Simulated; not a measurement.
Q: Cu (fcc (Cu type), space group No. 225) is relaxed with PBE in a plane-wave PAW code. What lattice parameters of the conventional cell result?

A: a = 3.629 Å.

Measured, for comparison: a (Å) 3.595 [static lattice; 0 K; as given in Gábor I. Csonka, John P. Perdew, Adrienn Ruzsinszky et al., Physical Review B (2009), arXiv:0903.4037] against 3.629. The calculation is for a static lattice.

Space group Fm-3m (fcc (Cu type)). The cell was relaxed with PBE under the symmetry of its start. No spin polarisation was allowed.

Potentials: the later of the program's two PAW sets.
